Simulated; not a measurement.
# B2H2 (singlet): correlated methods under varied settings at distance B1–H3 = 0.973 Å

Aim: run B2H2 (singlet) at one geometry under a spread of methods and options, and see what each costs and gives.

Method: the settings change from run to run; program: unnamed code, Gaussian basis.

18 further runs of the same task are left out: 17 that didn't finish, 1 set aside as unsound or not needed.

### 1 What is computed

The geometry derives from a PBE0/def2-TZVP stationary point (not a proven minimum). One bond is set to the value named and the two fragments are kept rigid.

4 atoms, charge 0, spin multiplicity 1.

Atoms are counted from 1 here; the program's logs count them from 0.

Bond lengths: B1–B2 1.762 Å, B1–H3 0.973 Å, B1–H4 1.199 Å. Angles: B2–B1–H3 121.3°, B2–B1–H4 121.3°, H3–B1–H4 117.3°.

### 2 CCSD on RHF/6-31G*

The input, in.yaml:

```yaml
crystal:
  periodic: [false, false, false]
  atoms:
    - {symbol: B, position_ang: [0.000000, 0.008227, 0.757911]}
    - {symbol: B, position_ang: [0.000000, 0.008227, -1.004553]}
    - {symbol: H, position_ang: [0.000000, 0.839268, 1.263974]}
    - {symbol: H, position_ang: [0.000000, -1.015758, 1.381467]}
basis:
  gaussian: {orbitals: "6-31G*"}
magnetization: {spin_polarized: false}
correlation: {method: ccsd, electrons: all}
output: {forces: true}
```

Run with:

```sh
> dft run in.yaml --threads 1 --pin off --events-out ev --progress --plain --max-ram 2393MiB
```

Output:

```text
Functional definition: HF
  name "HF"
  cite "Fock, Z. Phys. 61, 126 (1930) doi:10.1007/BF01340294"
  parent pbe
  exchange = exact_x
  correlation = 0
346 factors; integrals over basis functions are off by at most 6.8e-4 eV
mean field evaluation 1: about -1368.3838 eV, gradient 1.2e1 eV
mean field evaluation 2: about -1368.3842 eV, gradient 1.2e1 eV
mean field evaluation 4: about -1369.0962 eV, gradient 5.9e-1 eV
mean field evaluation 8: about -1369.0988 eV, gradient 6.2e-4 eV
mean field evaluation 16: about -1362.3363 eV, gradient 2.5e1 eV
mean field evaluation 32: about -1366.2879 eV, gradient 5.1e-4 eV
mean field evaluation 64: about -1366.2875 eV, gradient 1.3e-1 eV
mean field evaluation 96: about -1369.0988 eV, gradient 1.7e-3 eV
mean field -1369.09879757 eV, -50.3134528021 hartree, gradient 7.9e-6 eV, S^2 0.000000; 5 other end points of the search recorded, 0 dependent functions left out; unrestricted orbitals would lower it
determinant -1369.09879757 eV, -50.3134528021 hartree, with singles and doubles -1373.62159316 eV, -50.4796624745 hartree
determinant -1366.28793827 eV, -50.2101556282 hartree, with singles and doubles -1371.46164920 eV, -50.4002859980 hartree
reference -1369.09879757 eV, -50.3134528021 hartree; 6, 6 occupied and 28, 28 virtual orbitals, 346 factors
second order -3.49099316 eV of doubles, -0.00000000 eV of singles
cycle   1  -4.52302082 eV  change   -2.3e-4 eV  update   2.3e-3
cycle   2  -4.52368844 eV  change   -6.7e-4 eV  update   1.8e-3
cycle   3  -4.52413063 eV  change   -4.4e-4 eV  update   1.1e-3
cycle   4  -4.52432210 eV  change   -1.9e-4 eV  update   4.8e-4
cycle   5  -4.52488986 eV  change   -5.7e-4 eV  update   1.2e-4
cycle   6  -4.52513065 eV  change   -2.4e-4 eV  update   4.0e-5
cycle   7  -4.52516920 eV  change   -3.9e-5 eV  update   1.3e-5
cycle   8  -4.52516948 eV  change   -2.7e-7 eV  update   6.6e-6
cycle   9  -4.52516413 eV  change    5.3e-6 eV  update   2.4e-6
cycle  10  -4.52516361 eV  change    5.2e-7 eV  update   6.5e-7
the calculation of the forces begins
Total energy: -1373.62396118 eV, -50.4797494977 hartree
Atom 0 at     0.000000     0.008227     0.757911 Å, force     0.000000    -8.423859    -5.157441 eV/Å
Atom 1 at     0.000000     0.008227    -1.004553 Å, force    -0.000000    -0.079262    -0.100661 eV/Å
Atom 2 at     0.000000     0.839268     1.263974 Å, force    -0.000000     8.599180     5.291432 eV/Å
Atom 3 at     0.000000    -1.015758     1.381467 Å, force     0.000000    -0.096059    -0.033330 eV/Å
Dipole moment:     0.000000     0.035695     0.359411 e Å
```

Run time: 1.4 s. Hardware: 1 thread of Arm Neoverse N1, shared host.

From the report: correlation -4.5252 eV; T1 0.011; largest double amplitude 0.11.

### 3 CISD/def2-mTZVP

Changes to in.yaml since step 2:

```diff
@@ -8,5 +8,3 @@
 basis:
-  gaussian: {orbitals: "6-31G*"}
-magnetization: {spin_polarized: false}
-correlation: {method: ccsd, electrons: all}
-output: {forces: true}
+  gaussian: {orbitals: def2-mTZVP, fitting: {mean_field: def2-universal-jkfit}}
+correlation: {active_space: {ras: {orbitals: [4, 0, 38], electrons: 8, max_holes: 2, max_particles: 2}, fixed_orbitals: true}}
```

The command is unchanged.

Output:

```text
Functional definition: HF
  name "HF"
  cite "Fock, Z. Phys. 61, 126 (1930) doi:10.1007/BF01340294"
  parent pbe
  exchange = exact_x
  correlation = 0
186 factors; integrals over basis functions are off by at most 4.1e-1 eV
mean field evaluation 1: about -1368.7034 eV, gradient 1.3e1 eV
mean field evaluation 2: about -1369.4909 eV, gradient 3.9e0 eV
mean field evaluation 4: about -1369.5962 eV, gradient 2.4e-1 eV
mean field evaluation 8: about -1366.4475 eV, gradient 7.6e0 eV
mean field evaluation 16: about -1369.5897 eV, gradient 6.1e-1 eV
mean field -1369.59677531 eV, -50.3317531466 hartree, gradient 2.8e-6 eV, S^2 0.000000; 4 other end points of the search recorded, 0 dependent functions left out
reference -1369.59677531 eV, -50.3317531466 hartree; 6, 6 occupied and 38, 38 virtual orbitals, 186 factors
state -1373.60505170 eV, -50.4790545872 hartree
Total energy: -1373.60505170 eV, -50.4790545872 hartree
```

Run time: 1.2 s. Hardware: 1 thread of Arm Neoverse N1, shared host.

From the report: 19,445 determinants.

### 4 CCSDT on RHF/6-31G

The input, in.yaml:

```yaml
crystal:
  periodic: [false, false, false]
  atoms:
    - {symbol: B, position_ang: [0.000000, 0.008227, 0.757911]}
    - {symbol: B, position_ang: [0.000000, 0.008227, -1.004553]}
    - {symbol: H, position_ang: [0.000000, 0.839268, 1.263974]}
    - {symbol: H, position_ang: [0.000000, -1.015758, 1.381467]}
basis:
  gaussian: {orbitals: 6-31G}
magnetization: {spin_polarized: false}
correlation: {method: ccsdt, electrons: outside_noble_gas}
```

Same command.

Output:

```text
Functional definition: HF
  name "HF"
  cite "Fock, Z. Phys. 61, 126 (1930) doi:10.1007/BF01340294"
  parent pbe
  exchange = exact_x
  correlation = 0
501 factors; integrals over basis functions are off by at most 1.7e-7 eV
mean field evaluation 1: about -1368.0654 eV, gradient 1.1e1 eV
mean field evaluation 2: about -1368.0618 eV, gradient 1.1e1 eV
mean field evaluation 4: about -1368.6618 eV, gradient 4.8e-1 eV
mean field evaluation 8: about -1368.6634 eV, gradient 3.7e-4 eV
mean field evaluation 16: about -1361.9875 eV, gradient 2.5e1 eV
mean field evaluation 32: about -1365.9663 eV, gradient 7.0e-2 eV
mean field evaluation 64: about -1365.9663 eV, gradient 4.0e-4 eV
mean field evaluation 96: about -1368.6700 eV, gradient 9.7e-2 eV
mean field -1368.66340607 eV, -50.2974524598 hartree, gradient 4.5e-6 eV, S^2 0.000000; 5 other end points of the search recorded, 0 dependent functions left out; unrestricted orbitals would lower it
determinant -1368.66340607 eV, -50.2974524598 hartree, with singles and doubles -1371.76100240 eV, -50.4112870251 hartree
determinant -1365.96632616 eV, -50.1983366010 hartree, with singles and doubles -1369.74153344 eV, -50.3370729097 hartree
2 core orbitals not correlated: weight in the atoms' cores, before any rotation towards them, 1.000 or more for the frozen orbitals, at most 0.000 for the correlated occupied ones
reference -1368.66340607 eV, -50.2974524598 hartree; 4, 4 occupied and 16, 16 virtual orbitals, 501 factors
second order -2.17767419 eV of doubles, -0.00000000 eV of singles
cycle   1  -2.73328062 eV  change   -5.6e-1 eV  update   7.6e-2
cycle   2  -3.13660497 eV  change   -4.0e-1 eV  update   4.1e-2
cycle   3  -3.16197425 eV  change   -2.5e-2 eV  update   1.4e-2
cycle   4  -3.16399386 eV  change   -2.0e-3 eV  update   8.8e-3
cycle   5  -3.16772019 eV  change   -3.7e-3 eV  update   6.0e-3
cycle   6  -3.17020246 eV  change   -2.5e-3 eV  update   4.3e-3
cycle   7  -3.17299036 eV  change   -2.8e-3 eV  update   2.8e-3
cycle   8  -3.17543210 eV  change   -2.4e-3 eV  update   1.7e-3
cycle   9  -3.17576830 eV  change   -3.4e-4 eV  update   9.4e-4
cycle  10  -3.17534015 eV  change    4.3e-4 eV  update   3.4e-4
cycle  11  -3.17543489 eV  change   -9.5e-5 eV  update   1.5e-4
cycle  12  -3.17548799 eV  change   -5.3e-5 eV  update   7.5e-5
cycle  13  -3.17556878 eV  change   -8.1e-5 eV  update   3.8e-5
cycle  14  -3.17556065 eV  change    8.1e-6 eV  update   2.0e-5
cycle  15  -3.17553666 eV  change    2.4e-5 eV  update   1.2e-5
cycle  16  -3.17552946 eV  change    7.2e-6 eV  update   5.7e-6
cycle  17  -3.17553122 eV  change   -1.8e-6 eV  update   3.0e-6
cycle  18  -3.17553383 eV  change   -2.6e-6 eV  update   1.8e-6
cycle  19  -3.17553555 eV  change   -1.7e-6 eV  update   1.0e-6
cycle  20  -3.17553587 eV  change   -3.2e-7 eV  update   6.7e-7
Total energy: -1371.83894195 eV, -50.4141512507 hartree
```

Run time: 1.2 s. Hardware: 1 thread of Arm Neoverse N1, shared host.

From the report: correlation -3.1755 eV; T1 0.012; largest double amplitude 0.14.

### 5 NEVPT4(SD)(4,6)/6-31G

Changes to in.yaml since step 4:

```diff
@@ -9,3 +9,3 @@
   gaussian: {orbitals: 6-31G}
-magnetization: {spin_polarized: false}
-correlation: {method: ccsdt, electrons: outside_noble_gas}
+correlation: {method: fic_nevpt4_sd, electrons: outside_noble_gas, active_space: {window: {electrons: 4, orbitals: 6}}}
+scf: {lower_state_search: full}
```

The command is unchanged.

Output:

```text
Functional definition: HF
  name "HF"
  cite "Fock, Z. Phys. 61, 126 (1930) doi:10.1007/BF01340294"
  parent pbe
  exchange = exact_x
  correlation = 0
316 factors; integrals over basis functions are off by at most 2.6e-4 eV
mean field evaluation 1: about -1368.0654 eV, gradient 1.1e1 eV
mean field evaluation 2: about -1368.0618 eV, gradient 1.1e1 eV
mean field evaluation 4: about -1368.6618 eV, gradient 4.8e-1 eV
mean field evaluation 8: about -1368.6634 eV, gradient 3.7e-4 eV
mean field evaluation 16: about -1365.9663 eV, gradient 2.4e-5 eV
mean field evaluation 32: about -1366.2026 eV, gradient 1.7e0 eV
mean field -1368.66342012 eV, -50.2974529761 hartree, gradient 4.5e-6 eV, S^2 0.000000; 5 other end points of the search recorded, 0 dependent functions left out; unrestricted orbitals would lower it
reference -1368.66342012 eV, -50.2974529761 hartree; 6, 6 occupied and 16, 16 virtual orbitals, 316 factors
state -1370.10004927 eV, -50.3502481235 hartree
state -1370.10004927 eV, -50.3502481235 hartree; corrected -1371.77558643 eV, -50.4118229785 hartree
state -1370.03496653 eV, -50.3478563770 hartree
state -1370.03496653 eV, -50.3478563770 hartree; corrected -1371.74790339 eV, -50.4108056455 hartree
state -1370.10004927 eV, -50.3502481235 hartree; corrected -1371.77558643 eV, -50.4118229785 hartree
state -1369.99427289 eV, -50.3463609131 hartree
state -1369.99427289 eV, -50.3463609131 hartree; corrected -1371.78287608 eV, -50.4120908681 hartree
state -1369.99427289 eV, -50.3463609131 hartree; corrected -1371.78287608 eV, -50.4120908681 hartree
the orbitals are reached from a further start. From the first start the search ends at -1370.09956204 eV, -50.3502302181 hartree
WARN: the results are in doubt because another end's mean lies 0.106 eV lower, and its corrected mean 0.007 eV higher
Total energy: -1371.78287608 eV, -50.4120908681 hartree
In doubt: another end's mean lies 0.106 eV lower, and its corrected mean 0.007 eV higher
```

It took 3.7 s on 1 thread of Arm Neoverse N1, shared host.

From the report: 113 determinants; active occupations 1.97, 1.85, 0.09, 0.06, 0.02, 0.01. The program marks this result as in doubt; its last lines say why.

### 6 MRCISD+Q(4,3)/6-31G

Changes to in.yaml since step 5:

```diff
@@ -9,3 +9,2 @@
   gaussian: {orbitals: 6-31G}
-correlation: {method: fic_nevpt4_sd, electrons: outside_noble_gas, active_space: {window: {electrons: 4, orbitals: 6}}}
-scf: {lower_state_search: full}
+correlation: {method: fic_mrcisd_q, electrons: outside_noble_gas, active_space: {window: {electrons: 4, orbitals: 3}}}
```

Same command.

Output:

```text
Functional definition: HF
  name "HF"
  cite "Fock, Z. Phys. 61, 126 (1930) doi:10.1007/BF01340294"
  parent pbe
  exchange = exact_x
  correlation = 0
316 factors; integrals over basis functions are off by at most 2.6e-4 eV
mean field evaluation 1: about -1368.0654 eV, gradient 1.1e1 eV
mean field evaluation 2: about -1368.0618 eV, gradient 1.1e1 eV
mean field evaluation 4: about -1368.6618 eV, gradient 4.8e-1 eV
mean field evaluation 8: about -1368.6634 eV, gradient 3.7e-4 eV
mean field evaluation 16: about -1365.9663 eV, gradient 2.4e-5 eV
mean field evaluation 32: about -1366.2026 eV, gradient 1.7e0 eV
mean field -1368.66342012 eV, -50.2974529761 hartree, gradient 4.5e-6 eV, S^2 0.000000; 5 other end points of the search recorded, 0 dependent functions left out; unrestricted orbitals would lower it
reference -1368.66342012 eV, -50.2974529761 hartree; 6, 6 occupied and 16, 16 virtual orbitals, 316 factors
state -1369.17615427 eV, -50.3162956084 hartree
contracted CI cycle   1: correlation 0.00000000 eV, 0.0000000000 hartree, residual 1.10e1 eV
contracted CI cycle   2: correlation -2.32539037 eV, -0.0854565200 hartree, residual 2.09e0 eV
contracted CI cycle   3: correlation -2.45613652 eV, -0.0902613524 hartree, residual 8.22e-1 eV
contracted CI cycle   4: correlation -2.47719425 eV, -0.0910352097 hartree, residual 3.99e-1 eV
contracted CI cycle   5: correlation -2.48187659 eV, -0.0912072823 hartree, residual 1.88e-1 eV
contracted CI cycle   6: correlation -2.48291463 eV, -0.0912454296 hartree, residual 9.14e-2 eV
contracted CI cycle   7: correlation -2.48318251 eV, -0.0912552741 hartree, residual 4.86e-2 eV
contracted CI cycle   8: correlation -2.48324686 eV, -0.0912576390 hartree, residual 2.21e-2 eV
contracted CI cycle   9: correlation -2.48325820 eV, -0.0912580555 hartree, residual 8.53e-3 eV
contracted CI cycle  10: correlation -2.48325977 eV, -0.0912581132 hartree, residual 2.71e-3 eV
contracted CI cycle  11: correlation -2.48325993 eV, -0.0912581194 hartree, residual 9.80e-4 eV
state -1369.17615427 eV, -50.3162956084 hartree; corrected -1371.83171109 eV, -50.4138855217 hartree
Total energy: -1371.83171109 eV, -50.4138855217 hartree
```

Run time: 1 s. Hardware: 1 thread of Arm Neoverse N1, shared host.

From the report: 5 determinants; active occupations 2.00, 1.90, 0.10.

[end of part 1 of 2]
